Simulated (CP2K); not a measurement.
# PM6 run of CClF3 (SMILES FC(F)(F)Cl)

Aim: the vertical ionisation energy of CClF3 at PM6, from 2 runs. 

Program for the calculation: CP2K 2026.2.

4 further runs of the same task are left out: 4 that didn't finish.

**Measured values to compare with.**

From NIST CCCBDB, for the gas: dipole moment 0.5 D.

How close the calculation comes is told below.

## (1) The molecule

CClF3: 5 atoms, total charge 0, spin state singlet. SMILES: `FC(F)(F)Cl`. The coordinates come from a PBE0-D4/def2-TZVP relaxation.

Bond lengths: F1–C2 1.322 Å, C2–F3 1.322 Å, C2–F4 1.322 Å, C2–Cl5 1.756 Å. Angles: F1–C2–F3 108.7°, F1–C2–F4 108.7°, F1–C2–Cl5 110.2°, F3–C2–F4 108.7°, F3–C2–Cl5 110.2°, F4–C2–Cl5 110.2°.

## (2) A single-point energy at PM6

Contents of molecule.xyz:

```xyz
5

F      0.213700     0.019100     1.326100
C     -0.002200    -0.082500     0.026100
F     -1.249600    -0.474600    -0.167100
F      0.811700    -0.999000    -0.468500
Cl     0.276300     1.463300    -0.758000
```

Contents of job.inp:

```
&GLOBAL
    PROJECT_NAME job
    RUN_TYPE ENERGY
    PRINT_LEVEL MEDIUM
&END GLOBAL
&FORCE_EVAL
    METHOD QS
    &DFT
        &QS
            METHOD PM6
            EPS_DEFAULT 1.0E-10
            &SE
                &COULOMB
                    CUTOFF [angstrom] 50
                    RC_RANGE [angstrom] 0
                &END COULOMB
                &EXCHANGE
                    CUTOFF [angstrom] 50
                    RC_RANGE [angstrom] 0
                &END EXCHANGE
            &END SE
        &END QS
        &POISSON
            PERIODIC NONE
            POISSON_SOLVER ANALYTIC
        &END POISSON
        &SCF
            SCF_GUESS ATOMIC
            EPS_SCF 1.0E-06
            MAX_SCF 80
            ADDED_MOS 2
            &DIAGONALIZATION
                ALGORITHM STANDARD
            &END DIAGONALIZATION
            &MIXING
                METHOD DIRECT_P_MIXING
                ALPHA 0.4
            &END MIXING
        &END SCF
        &PRINT
            &MOMENTS
                PERIODIC F
                REFERENCE COM
                MAX_MOMENT 1
            &END MOMENTS
            &MO ON
                ENERGIES T
                OCCUPATION_NUMBERS T
                NDIGITS 6
                &EACH
                    QS_SCF 0
                &END EACH
                ADD_LAST NUMERIC
            &END MO
            &HIRSHFELD OFF
            &END HIRSHFELD
        &END PRINT
    &END DFT
    &SUBSYS
        &CELL
            ABC 10.1 10.5 10.1
            PERIODIC NONE
        &END CELL
        &TOPOLOGY
            COORD_FILE_NAME molecule.xyz
            COORD_FILE_FORMAT XYZ
            &CENTER_COORDINATES
            &END CENTER_COORDINATES
        &END TOPOLOGY
    &END SUBSYS
&END FORCE_EVAL
```

Run with:

```bash
OMP_NUM_THREADS=1 cp2k.psmp -i job.inp -o job.out
```

Log:

```text
CP2K| version string:                                       CP2K version 2026.2
 CP2K| Input file name                                                   job.inp

 GLOBAL| Basis set file name                                           BASIS_SET
 GLOBAL| Potential file name                                           POTENTIAL
 GLOBAL| Coordinate file name                                       molecule.xyz
 GLOBAL| Method name                                                        CP2K
 GLOBAL| Project name                                                        job
 GLOBAL| Run type                                                         ENERGY
 GLOBAL| FFT library                                                       FFTW3
 GLOBAL| Diagonalization library                                       ScaLAPACK
 GLOBAL| Global print level                                               MEDIUM
 GLOBAL| Total number of message passing processes                             1
 GLOBAL| Number of threads for this process                                    1
 GLOBAL| CPU model name                                                  UNKNOWN

 CELL| Volume [angstrom^3]:                                          1071.105000
 CELL| Vector a [angstrom]:      10.100     0.000     0.000   |a| =    10.100000
 CELL| Vector b [angstrom]:       0.000    10.500     0.000   |b| =    10.500000
 CELL| Vector c [angstrom]:       0.000     0.000    10.100   |c| =    10.100000
 CELL| Angle (b,c), alpha [degree]:                                    90.000000
 CELL| Angle (a,c), beta  [degree]:                                    90.000000
 CELL| Angle (a,b), gamma [degree]:                                    90.000000
 CELL| Numerically orthorhombic:                                             YES
 CELL| Periodicity                                                          NONE

 GENERATE|  Preliminary Number of Bonds generated:                             0
 GENERATE|  Achieved consistency in connectivity generation.

                                   2008 - 2015

 SEMIEMPIRICAL|                             Coulomb Integral cutoff/taper values
 SEMIEMPIRICAL| Cutoff [a.u.]                                             94.486
 SEMIEMPIRICAL| Taper  [a.u.]                                             94.486
 SEMIEMPIRICAL| Range  [a.u.]                                              0.000

 SEMIEMPIRICAL|                            Exchange Integral cutoff/taper values
 SEMIEMPIRICAL| Cutoff [a.u.]                                             94.486
 SEMIEMPIRICAL| Taper  [a.u.]                                             94.486
 SEMIEMPIRICAL| Range  [a.u.]                                              0.000

 ATOMIC KIND INFORMATION

  1. Atomic kind: F                                     Number of atoms:       3

     Orbital Basis Set                                           Fluorine_STO-6G

       Number of orbital shell sets:                                           2
       Number of orbital shells:                                               2
       Number of primitive Cartesian functions:                               12
       Number of Cartesian basis functions:                                    4
       Number of spherical basis functions:                                    4
       Norm type:                                                              2

     AE Potential information for                                       Fluorine
       Gaussian exponent of the core charge distribution:               3.858025
       Electronic configuration (s p d ...):                       2   5   0   0

  2. Atomic kind: C                                     Number of atoms:       1

     Orbital Basis Set                                             Carbon_STO-6G

       Number of orbital shell sets:                                           2
       Number of orbital shells:                                               2
       Number of primitive Cartesian functions:                               12
       Number of Cartesian basis functions:                                    4
       Number of spherical basis functions:                                    4
       Norm type:                                                              2

     AE Potential information for                                         Carbon
       Gaussian exponent of the core charge distribution:               3.373250
       Electronic configuration (s p d ...):                       2   2   0   0

  3. Atomic kind: Cl                                    Number of atoms:       1

     Orbital Basis Set                                           Chlorine_STO-6G

       Number of orbital shell sets:                                           3
       Number of orbital shells:                                               3
       Number of primitive Cartesian functions:                               18
       Number of Cartesian basis functions:                                   10
       Number of spherical basis functions:                                    9
       Norm type:                                                              2

     AE Potential information for                                       Chlorine
       Gaussian exponent of the core charge distribution:               2.040608
       Electronic configuration (s p d ...):                       2   5   0   0

 MOLECULE KIND INFORMATION

 All atoms are their own molecule, skipping detailed information

 TOTAL NUMBERS AND MAXIMUM NUMBERS

  Total number of            - Atomic kinds:                                   3
                             - Atoms:                                          5
                             - Shell sets:                                    11
                             - Shells:                                        11
                             - Primitive Cartesian functions:                 66
                             - Cartesian basis functions:                     26
                             - Spherical basis functions:                     25

  Maximum angular momentum of the orbital basis functions:                     2

 MODULE QUICKSTEP: ATOMIC COORDINATES IN ANGSTROM

   Atom Kind Element         X             Y             Z       Z(eff)     Mass
      1    1 F     9      5.482650      5.036950      6.092050   7.0000  18.9984
      2    2 C     6      5.266750      4.935350      4.792050   4.0000  12.0107
      3    1 F     9      4.019350      4.543250      4.598850   7.0000  18.9984
      4    1 F     9      6.080650      4.018850      4.297450   7.0000  18.9984
      5    3 Cl   17      5.545250      6.481150      4.007950   7.0000  35.4530

 SCF PARAMETERS         Density guess:                                    ATOMIC
                        --------------------------------------------------------
                        max_scf:                                              80
                        max_scf_history:                                       0
                        max_diis:                                              4
                        --------------------------------------------------------
                        eps_scf:                                        1.00E-06
                        eps_scf_history:                                0.00E+00
                        eps_diis:                                       1.00E-01
                        eps_eigval:                                     1.00E-05
                        --------------------------------------------------------
                        level_shift [a.u.]:                             0.000000
                        added MOs                                         2    0
                        --------------------------------------------------------
                        Mixing method:                           DIRECT_P_MIXING
                        --------------------------------------------------------
                        No outer SCF

 PW_GRID| Information for grid number                                          1
 PW_GRID| Cutoff [a.u.]                                                      1.0
 PW_GRID| spherical cutoff:                                                   NO
 PW_GRID|   Bounds   1             -4       4                Points:           9
 PW_GRID|   Bounds   2             -4       4                Points:           9
 PW_GRID|   Bounds   3             -4       4                Points:           9
 PW_GRID| Volume element (a.u.^3)   9.915         Volume (a.u.^3)      7228.1749
 PW_GRID| Grid span                                                    FULLSPACE

 POISSON| Solver                                                        ANALYTIC
 POISSON| Periodicity                                                       NONE

 Extrapolation method: initial_guess

 Number of electrons:                                                         32
 Number of occupied orbitals:                                                 16
 Number of molecular orbitals:                                                18

 Number of orbital functions:                                                 25
 Number of independent orbital functions:                                     25

 SCF WAVEFUNCTION OPTIMIZATION

  Step     Update method      Time    Convergence         Total energy    Change
  ------------------------------------------------------------------------------
     1 P_Mix/Diag. 0.40E+00    0.0     0.60820747       -62.0560673691 -6.21E+01
     2 P_Mix/Diag. 0.40E+00    0.0     0.39074865       -63.3565999354 -1.30E+00
     3 P_Mix/Diag. 0.40E+00    0.0     0.27226950       -64.2418252927 -8.85E-01
     4 P_Mix/Diag. 0.40E+00    0.0     0.18865204       -64.8230877838 -5.81E-01
     5 P_Mix/Diag. 0.40E+00    0.0     0.13117889       -65.1957166021 -3.73E-01
     6 P_Mix/Diag. 0.40E+00    0.0     0.10820887       -65.4310188215 -2.35E-01
     7 P_Mix/Diag. 0.40E+00    0.0     0.08996490       -65.5782537059 -1.47E-01
     8 DIIS/Diag.  0.14E-01    0.0     0.16395060       -65.6699084916 -9.17E-02
     9 P_Mix/Diag. 0.40E+00    0.0     0.00090968       -65.8207597063 -1.51E-01
    10 DIIS/Diag.  0.12E-03    0.0     0.00097305       -65.8207612039 -1.50E-06
    11 DIIS/Diag.  0.25E-03    0.0     0.00036678       -65.8207647364 -3.53E-06
    12 DIIS/Diag.  0.35E-03    0.0     0.00042427       -65.8207640110  7.25E-07
    13 DIIS/Diag.  0.29E-03    0.0     0.00016437       -65.8207643249 -3.14E-07
    14 DIIS/Diag.  0.33E-03    0.0     0.00140512       -65.8207639526  3.72E-07
    15 DIIS/Diag.  0.95E-05    0.0     0.00003675       -65.8207657592 -1.81E-06
    16 DIIS/Diag.  0.39E-05    0.0     0.00001488       -65.8207657616 -2.34E-09
    17 DIIS/Diag.  0.11E-05    0.0     0.00000330       -65.8207657619 -3.20E-10
    18 DIIS/Diag.  0.23E-06    0.0     0.00000037       -65.8207657619 -7.79E-12

  *** SCF run converged in    18 steps ***

  Core-core repulsion energy [eV]:                           2535.26107468538703
  Core Hamiltonian energy [eV]:                             -2965.48226339900430
  Two-electron integral energy [eV]:                        -2721.70586833079642
  Electronic energy [eV]:                                   -4326.33519756440273

  Total energy [eV]:                                        -1791.07412287901548

  Atomic reference energy [eV]:                              1783.70876806118008
  Heat of formation [kcal/mol]:                              -169.84913053272018

 MO| EIGENVALUES AND OCCUPATION NUMBERS
 MO|
 MO|  Index      Eigenvalue [a.u.]        Eigenvalue [eV]             Occupation
 MO|      1              -1.601796             -43.587099               2.000000
 MO|      2              -1.599108             -43.513944               2.000000
 MO|      3              -1.599092             -43.513503               2.000000
 MO|      4              -1.033715             -28.128822               2.000000
 MO|      5              -0.906087             -24.655891               2.000000
 MO|      6              -0.743236             -20.224488               2.000000
 MO|      7              -0.743234             -20.224427               2.000000
 MO|      8              -0.739510             -20.123078               2.000000
 MO|      9              -0.647756             -17.626333               2.000000
 MO|     10              -0.647751             -17.626200               2.000000
 MO|     11              -0.639269             -17.395387               2.000000
 MO|     12              -0.601225             -16.360170               2.000000
 MO|     13              -0.601219             -16.359995               2.000000
 MO|     14              -0.540533             -14.708639               2.000000
 MO|     15              -0.450384             -12.255581               2.000000
 MO|     16              -0.450384             -12.255564               2.000000
 MO|     17              -0.035186              -0.957452               0.000000
 MO|     18               0.047249               1.285703               0.000000
 MO| Sum:                                                              32.000000
 MO| E(Fermi):           -0.450384 a.u.        -12.255564 eV
 MO| Band gap:            0.415198 a.u.         11.298112 eV

 POPULATION ANALYSIS

  # Atom   Element   Kind        Atomic population                    Net charge
       1      F         1                 7.133582                     -0.133582
       3      F         1                 7.133607                     -0.133607
       4      F         1                 7.133588                     -0.133588
       2      C         2                 3.520408                      0.479592
       5      Cl        3                 7.078814                     -0.078814
 # Total charge                          32.000000                      0.000000

 SE_DIPOLE| Dipole type                                             non-periodic
 SE_DIPOLE| Moment [a.u.]          -0.01203776      -0.06635427       0.03361067
 SE_DIPOLE| Moment [Debye]         -0.03059693      -0.16865571       0.08542978
 SE_DIPOLE| Derivative [a.u.]       0.00000000       0.00000000       0.00000000

 ENERGY| Total FORCE_EVAL ( QS ) energy [hartree]            -65.820765761880764

 MEMORY| Estimated peak process memory [MiB]                                 138

 -------------------------------------------------------------------------------
 ----                             MULTIGRID INFO                            ----
 -------------------------------------------------------------------------------
 total grid count     :          1806              cutoff [a.u.]            1.00

 -------------------------------------------------------------------------------
 -                                                                             -
 -                                T I M I N G                                  -
 -                                                                             -
 -------------------------------------------------------------------------------
 SUBROUTINE                       CALLS  ASD         SELF TIME        TOTAL TIME
                                MAXIMUM       AVERAGE  MAXIMUM  AVERAGE  MAXIMUM
 CP2K                                 1  1.0    0.002    0.002    0.025    0.025
 qs_energies                          1  2.0    0.000    0.000    0.018    0.018
 scf_env_do_scf                       1  3.0    0.000    0.000    0.017    0.017
 scf_env_do_scf_inner_loop           18  4.0    0.000    0.000    0.017    0.017
 qs_scf_new_mos                      18  5.0    0.000    0.000    0.012    0.012
 calculate_dm_sparse                 18  6.0    0.000    0.000    0.007    0.007
 cp_dbcsr_plus_fm_fm_t               18  7.0    0.000    0.000    0.007    0.007
 dbcsr_multiply_generic              18  8.0    0.000    0.000    0.006    0.006
 qs_ks_update_qs_env                 18  5.0    0.000    0.000    0.004    0.004
 rebuild_ks_matrix                   18  6.0    0.000    0.000    0.004    0.004
 build_se_fock_matrix                18  7.0    0.000    0.000    0.004    0.004
 make_m2s                            36  9.0    0.000    0.000    0.003    0.003
 build_fock_matrix_coulomb           18  8.0    0.001    0.001    0.003    0.003
 qs_init_subsys                       1  2.0    0.000    0.000    0.002    0.002
 dbcsr_finalize                     319 10.2    0.001    0.001    0.002    0.002
 -------------------------------------------------------------------------------

 -------------------------------------------------------------------------------
```

Wall time 0.22 s (1 thread of Arm Neoverse V2, shared host).

(Continued in part 2 of 2.)
